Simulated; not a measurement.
**C2HSi (doublet): PBE, BLYP, r2SCAN, B97M-V, PBE0, B3LYP, wB97M-V, B2PLYP over vertical spin and charge gaps, def2-QZVPP**

Aim: run C2HSi (doublet) with these functionals over vertical spin and charge gaps, and hold them against the top wave-function level at the same points.

The runs use an electronic-structure code, Gaussian basis; def2-QZVPP, all electrons in the functionals, frozen cores in the correlation of double hybrids and RPA.

Plan: PBE, BLYP, r2SCAN, B97M-V, PBE0, B3LYP, wB97M-V, B2PLYP, at charge 0, doublet; charge 0, quartet; charge 1, singlet; charge 1, triplet.

2 further runs of the same task are left out: 2 set aside as unsound or not needed.

## (1) The geometry

The geometry is a PBE0/def2-TZVP stationary point (not a proven minimum).

4 atoms, charge 0, spin multiplicity 2.

Atoms are counted from 1 here; the program's logs count them from 0.

Bond lengths: C1–C2 1.303 Å, C1–Si3 1.845 Å, C2–Si3 1.882 Å, C2–H4 1.081 Å. Angles: C2–C1–Si3 71.1°, C1–C2–Si3 68.0°, C1–C2–H4 148.1°, Si3–C2–H4 143.9°, C1–Si3–C2 40.9°.

No dispersion term is added; B97M-V, wB97M-V hold VV10 nonlocal correlation. B3LYP takes the VWN-RPA correlation.

The geometry shown and the zero of energy belong to the point charge 0, doublet. The yardstick, UCCSD(T), and other wave-function levels (R restricted, U unrestricted, valence and pair active spaces) come from earlier runs.

## (2) PBE, charge 0, doublet

in.yaml reads:

```yaml
crystal:
  periodic: [false, false, false]
  atoms:
    - {symbol: C, position_ang: [0.000000, -0.816970, 0.768839]}
    - {symbol: C, position_ang: [0.000000, 0.461908, 1.020060]}
    - {symbol: Si, position_ang: [0.000000, 0.106896, -0.828106]}
    - {symbol: H, position_ang: [0.000000, 1.252374, 1.757882]}
basis:
  gaussian: {orbitals: "def2-QZVPP.json"}
magnetization: {spin_polarized: true, initial_magnetization: 1}
hamiltonian: {xc: {name: PBE}}
output: {orbitals: {seedname: orbitals}}
```

Run with:

```console
$ dft run in.yaml --threads 1 --pin off --events-out ev --progress --plain --max-ram 2393MiB
```

Log, shortened:

```text
Functional definition: PBE
  name "PBE"
  cite "Perdew, Burke & Ernzerhof, Phys. Rev. Lett. 77, 3865 (1996) doi:10.1103/PhysRevLett.77.3865"
  parent pbe
[...]
753 factors; their error is unknown
[...]
mean field -9958.18808904 eV, -365.9566623701 hartree, gradient 4.3e-5 eV, S^2 0.754870; 0 other end points of the search recorded, 0 dependent functions left out
reference -9958.18812607 eV, -365.9566637307 hartree; 14, 13 occupied and 200, 201 virtual orbitals, 753 factors
Total energy: -9958.18812607 eV, -365.9566637307 hartree
```

Wall time 9.5 s (1 thread of Arm Neoverse N1, shared host).

From the report: ⟨S²⟩ of the determinant 0.755 (pure doublet: 0.75).

## (3) PBE, charge 0, quartet

in.yaml, as its differences from that of step 2:

```diff
@@ -9,3 +9,3 @@
   gaussian: {orbitals: "def2-QZVPP.json"}
-magnetization: {spin_polarized: true, initial_magnetization: 1}
+magnetization: {spin_polarized: true, initial_magnetization: 3}
 hamiltonian: {xc: {name: PBE}}
```

The command is unchanged.

Log, shortened:

```text
Functional definition: PBE
  name "PBE"
  cite "Perdew, Burke & Ernzerhof, Phys. Rev. Lett. 77, 3865 (1996) doi:10.1103/PhysRevLett.77.3865"
  parent pbe
[...]
753 factors; their error is unknown
[...]
mean field -9955.39707260 eV, -365.8540944075 hartree, gradient 5.1e-5 eV, S^2 3.755519; 0 other end points of the search recorded, 0 dependent functions left out
reference -9955.39711255 eV, -365.8540958758 hartree; 15, 12 occupied and 199, 202 virtual orbitals, 753 factors
Total energy: -9955.39711255 eV, -365.8540958758 hartree
```

Wall time 12 s (1 thread of Arm Neoverse N1, shared host); peak memory 0.38 GiB.

From the report: ⟨S²⟩ of the determinant 3.756 (pure quartet: 3.75).

From charge 0, doublet: +269.3 kJ/mol.

## (4) PBE, charge 1, singlet

in.yaml, as its differences from that of step 3:

```diff
@@ -9,3 +9,4 @@
   gaussian: {orbitals: "def2-QZVPP.json"}
-magnetization: {spin_polarized: true, initial_magnetization: 3}
+total_charge: 1
+magnetization: {spin_polarized: true, initial_magnetization: 0}
 hamiltonian: {xc: {name: PBE}}
```

Launched as before.

Log, shortened:

```text
Functional definition: PBE
  name "PBE"
  cite "Perdew, Burke & Ernzerhof, Phys. Rev. Lett. 77, 3865 (1996) doi:10.1103/PhysRevLett.77.3865"
  parent pbe
[...]
753 factors; their error is unknown
[...]
mean field -9949.79400756 eV, -365.6481855653 hartree, gradient 8.1e-6 eV, S^2 0.000000; 2 other end points of the search recorded, 0 dependent functions left out
reference -9949.79404453 eV, -365.6481869238 hartree; 13, 13 occupied and 201, 201 virtual orbitals, 753 factors
Total energy: -9949.79404453 eV, -365.6481869238 hartree
```

Wall time 21 s (1 thread of Arm Neoverse N1, shared host); peak memory 0.37 GiB.

From the report: ⟨S²⟩ of the determinant 0.000 (pure singlet: 0.00).

From charge 0, doublet: +809.9 kJ/mol.

## (5) PBE, charge 1, triplet

in.yaml, as its differences from that of step 4:

```diff
@@ -10,3 +10,3 @@
 total_charge: 1
-magnetization: {spin_polarized: true, initial_magnetization: 0}
+magnetization: {spin_polarized: true, initial_magnetization: 2}
 hamiltonian: {xc: {name: PBE}}
```

Launched as before.

Log, shortened:

```text
Functional definition: PBE
  name "PBE"
  cite "Perdew, Burke & Ernzerhof, Phys. Rev. Lett. 77, 3865 (1996) doi:10.1103/PhysRevLett.77.3865"
  parent pbe
[...]
753 factors; their error is unknown
[...]
mean field -9948.40759576 eV, -365.5972358713 hartree, gradient 1.5e-5 eV, S^2 2.007926; 4 other end points of the search recorded, 0 dependent functions left out
reference -9948.40763674 eV, -365.5972373771 hartree; 14, 12 occupied and 200, 202 virtual orbitals, 753 factors
Total energy: -9948.40763674 eV, -365.5972373771 hartree
```

It took 26 s on 1 thread of Arm Neoverse N1, shared host; peak memory 0.41 GiB.

From the report: ⟨S²⟩ of the determinant 2.008 (pure triplet: 2.00).

From charge 0, doublet: +943.7 kJ/mol.

## (6) BLYP, charge 0, doublet

in.yaml, as its differences from that of step 5:

```diff
@@ -9,5 +9,3 @@
   gaussian: {orbitals: "def2-QZVPP.json"}
-total_charge: 1
-magnetization: {spin_polarized: true, initial_magnetization: 2}
-hamiltonian: {xc: {name: PBE}}
-output: {orbitals: {seedname: orbitals}}
+magnetization: {spin_polarized: true, initial_magnetization: 1}
+hamiltonian: {xc: {name: BLYP}}
```

Launched as before.

Log, shortened:

```text
Functional definition: BLYP
  name "BLYP"
  cite "Becke, Phys. Rev. A 38, 3098 (1988) doi:10.1103/PhysRevA.38.3098"
  cite "Lee, Yang & Parr, Phys. Rev. B 37, 785 (1988) doi:10.1103/PhysRevB.37.785"
[...]
753 factors; their error is unknown
[...]
mean field -9964.37273607 eV, -366.1839439563 hartree, gradient 5.1e-5 eV, S^2 0.754013; 0 other end points of the search recorded, 0 dependent functions left out
reference -9964.37301401 eV, -366.1839541701 hartree; 14, 13 occupied and 200, 201 virtual orbitals, 753 factors
Total energy: -9964.37301401 eV, -366.1839541701 hartree
```

Run time: 12 s. Hardware: 1 thread of Arm Neoverse N1, shared host.

From the report: ⟨S²⟩ of the determinant 0.754 (pure doublet: 0.75).

## (7) BLYP, charge 0, quartet

in.yaml, as its differences from that of step 6:

```diff
@@ -9,3 +9,3 @@
   gaussian: {orbitals: "def2-QZVPP.json"}
-magnetization: {spin_polarized: true, initial_magnetization: 1}
+magnetization: {spin_polarized: true, initial_magnetization: 3}
 hamiltonian: {xc: {name: BLYP}}
```

Launched as before.

Log, shortened:

```text
Functional definition: BLYP
  name "BLYP"
  cite "Becke, Phys. Rev. A 38, 3098 (1988) doi:10.1103/PhysRevA.38.3098"
  cite "Lee, Yang & Parr, Phys. Rev. B 37, 785 (1988) doi:10.1103/PhysRevB.37.785"
[...]
753 factors; their error is unknown
[...]
mean field -9961.38622159 eV, -366.0741915733 hartree, gradient 8.1e-6 eV, S^2 3.754337; 1 other end points of the search recorded, 0 dependent functions left out
reference -9961.38649837 eV, -366.0742017448 hartree; 15, 12 occupied and 199, 202 virtual orbitals, 753 factors
Total energy: -9961.38649837 eV, -366.0742017448 hartree
```

It took 18 s on 1 thread of Arm Neoverse N1, shared host; peak memory 0.38 GiB.

From the report: ⟨S²⟩ of the determinant 3.754 (pure quartet: 3.75).

From charge 0, doublet: +288.2 kJ/mol.

## (8) BLYP, charge 1, singlet

in.yaml, as its differences from that of step 7:

```diff
@@ -9,3 +9,4 @@
   gaussian: {orbitals: "def2-QZVPP.json"}
-magnetization: {spin_polarized: true, initial_magnetization: 3}
+total_charge: 1
+magnetization: {spin_polarized: true, initial_magnetization: 0}
 hamiltonian: {xc: {name: BLYP}}
```

The command is unchanged.

Log, shortened:

```text
Functional definition: BLYP
  name "BLYP"
  cite "Becke, Phys. Rev. A 38, 3098 (1988) doi:10.1103/PhysRevA.38.3098"
  cite "Lee, Yang & Parr, Phys. Rev. B 37, 785 (1988) doi:10.1103/PhysRevB.37.785"
[...]
753 factors; their error is unknown
[...]
mean field -9956.18300780 eV, -365.8829769936 hartree, gradient 9.2e-6 eV, S^2 0.000000; 2 other end points of the search recorded, 0 dependent functions left out
reference -9956.18328668 eV, -365.8829872422 hartree; 13, 13 occupied and 201, 201 virtual orbitals, 753 factors
Total energy: -9956.18328668 eV, -365.8829872422 hartree
```

Wall time 22 s (1 thread of Arm Neoverse N1, shared host); peak memory 0.37 GiB.

From the report: ⟨S²⟩ of the determinant 0.000 (pure singlet: 0.00).

From charge 0, doublet: +790.2 kJ/mol.

## (9) BLYP, charge 1, triplet

in.yaml, as its differences from that of step 8:

```diff
@@ -10,3 +10,3 @@
 total_charge: 1
-magnetization: {spin_polarized: true, initial_magnetization: 0}
+magnetization: {spin_polarized: true, initial_magnetization: 2}
 hamiltonian: {xc: {name: BLYP}}
```

Launched as before.

Log, shortened:

```text
Functional definition: BLYP
  name "BLYP"
  cite "Becke, Phys. Rev. A 38, 3098 (1988) doi:10.1103/PhysRevA.38.3098"
  cite "Lee, Yang & Parr, Phys. Rev. B 37, 785 (1988) doi:10.1103/PhysRevB.37.785"
[...]
753 factors; their error is unknown
[...]
mean field -9954.68171852 eV, -365.8278056299 hartree, gradient 2.7e-5 eV, S^2 2.006182; 7 other end points of the search recorded, 0 dependent functions left out
reference -9954.68200108 eV, -365.8278160140 hartree; 14, 12 occupied and 200, 202 virtual orbitals, 753 factors
Total energy: -9954.68200108 eV, -365.8278160140 hartree
```

Run time: 43 s. Hardware: 1 thread of Arm Neoverse N1, shared host; peak memory 0.44 GiB.

From the report: ⟨S²⟩ of the determinant 2.006 (pure triplet: 2.00).

From charge 0, doublet: +935.0 kJ/mol.

## (10) r2SCAN, charge 0, doublet

in.yaml, as its differences from that of step 9:

```diff
@@ -9,4 +9,3 @@
   gaussian: {orbitals: "def2-QZVPP.json"}
-total_charge: 1
-magnetization: {spin_polarized: true, initial_magnetization: 2}
-hamiltonian: {xc: {name: BLYP}}
+magnetization: {spin_polarized: true, initial_magnetization: 1}
+hamiltonian: {xc: {name: r2SCAN}}
```

Same command.

Log, shortened:

```text
Functional definition: r2SCAN
  name "r2SCAN"
  cite "Furness, Kaplan, Ning, Perdew & Sun, J. Phys. Chem. Lett. 11, 8208 (2020) doi:10.1021/acs.jpclett.0c02405"
  cite "Furness, Kaplan, Ning, Perdew & Sun, J. Phys. Chem. Lett. 11, 9248 (2020) doi:10.1021/acs.jpclett.0c03077"
  parent r2scan
[...]
753 factors; their error is unknown
[...]
mean field -9962.79800768 eV, -366.1260737553 hartree, gradient 8.9e-5 eV, S^2 0.760924; 0 other end points of the search recorded, 0 dependent functions left out
reference -9962.79802317 eV, -366.1260743244 hartree; 14, 13 occupied and 200, 201 virtual orbitals, 753 factors
Total energy: -9962.79802317 eV, -366.1260743244 hartree
```

Wall time 25 s (1 thread of Arm Neoverse N1, shared host); peak memory 0.42 GiB.

From the report: ⟨S²⟩ of the determinant 0.761 (pure doublet: 0.75).

## (11) r2SCAN, charge 0, quartet

in.yaml, as its differences from that of step 10:

```diff
@@ -9,3 +9,3 @@
   gaussian: {orbitals: "def2-QZVPP.json"}
-magnetization: {spin_polarized: true, initial_magnetization: 1}
+magnetization: {spin_polarized: true, initial_magnetization: 3}
 hamiltonian: {xc: {name: r2SCAN}}
```

The command is unchanged.

Log, shortened:

```text
Functional definition: r2SCAN
  name "r2SCAN"
  cite "Furness, Kaplan, Ning, Perdew & Sun, J. Phys. Chem. Lett. 11, 8208 (2020) doi:10.1021/acs.jpclett.0c02405"
  cite "Furness, Kaplan, Ning, Perdew & Sun, J. Phys. Chem. Lett. 11, 9248 (2020) doi:10.1021/acs.jpclett.0c03077"
  parent r2scan
[...]
753 factors; their error is unknown
[...]
mean field -9960.16980869 eV, -366.0294892239 hartree, gradient 8.2e-5 eV, S^2 3.761786; 0 other end points of the search recorded, 0 dependent functions left out
reference -9960.16982533 eV, -366.0294898353 hartree; 15, 12 occupied and 199, 202 virtual orbitals, 753 factors
Total energy: -9960.16982533 eV, -366.0294898353 hartree
```

Run time: 25 s. Hardware: 1 thread of Arm Neoverse N1, shared host; peak memory 0.42 GiB.

From the report: ⟨S²⟩ of the determinant 3.762 (pure quartet: 3.75).

From charge 0, doublet: +253.6 kJ/mol.

## (12) r2SCAN, charge 1, singlet

in.yaml, as its differences from that of step 11:

```diff
@@ -9,3 +9,4 @@
   gaussian: {orbitals: "def2-QZVPP.json"}
-magnetization: {spin_polarized: true, initial_magnetization: 3}
+total_charge: 1
+magnetization: {spin_polarized: true, initial_magnetization: 0}
 hamiltonian: {xc: {name: r2SCAN}}
```

Launched as before.

Log, shortened:

```text
Functional definition: r2SCAN
  name "r2SCAN"
  cite "Furness, Kaplan, Ning, Perdew & Sun, J. Phys. Chem. Lett. 11, 8208 (2020) doi:10.1021/acs.jpclett.0c02405"
  cite "Furness, Kaplan, Ning, Perdew & Sun, J. Phys. Chem. Lett. 11, 9248 (2020) doi:10.1021/acs.jpclett.0c03077"
  parent r2scan
[...]
753 factors; their error is unknown
[...]
mean field -9954.22370020 eV, -365.8109737672 hartree, gradient 8.4e-6 eV, S^2 0.000000; 3 other end points of the search recorded, 0 dependent functions left out
reference -9954.22371353 eV, -365.8109742571 hartree; 13, 13 occupied and 201, 201 virtual orbitals, 753 factors
Total energy: -9954.22371353 eV, -365.8109742571 hartree
```

Wall time 74 s (1 thread of Arm Neoverse N1, shared host); peak memory 0.49 GiB.

From the report: ⟨S²⟩ of the determinant 0.000 (pure singlet: 0.00).

From charge 0, doublet: +827.3 kJ/mol.

## (13) r2SCAN, charge 1, triplet

in.yaml, as its differences from that of step 12:

```diff
@@ -10,3 +10,3 @@
 total_charge: 1
-magnetization: {spin_polarized: true, initial_magnetization: 0}
+magnetization: {spin_polarized: true, initial_magnetization: 2}
 hamiltonian: {xc: {name: r2SCAN}}
```

Same command.

Log, shortened:

```text
Functional definition: r2SCAN
  name "r2SCAN"
  cite "Furness, Kaplan, Ning, Perdew & Sun, J. Phys. Chem. Lett. 11, 8208 (2020) doi:10.1021/acs.jpclett.0c02405"
  cite "Furness, Kaplan, Ning, Perdew & Sun, J. Phys. Chem. Lett. 11, 9248 (2020) doi:10.1021/acs.jpclett.0c03077"
  parent r2scan
[...]
753 factors; their error is unknown
[...]
mean field -9953.05456665 eV, -365.7680089016 hartree, gradient 8.9e-6 eV, S^2 2.016450; 0 other end points of the search recorded, 0 dependent functions left out
reference -9953.05458169 eV, -365.7680094544 hartree; 14, 12 occupied and 200, 202 virtual orbitals, 753 factors
Total energy: -9953.05458169 eV, -365.7680094544 hartree
```

It took 24 s on 1 thread of Arm Neoverse N1, shared host; peak memory 0.42 GiB.

From the report: ⟨S²⟩ of the determinant 2.016 (pure triplet: 2.00).

From charge 0, doublet: +940.1 kJ/mol.

(Part 1 of 3 ends here.)
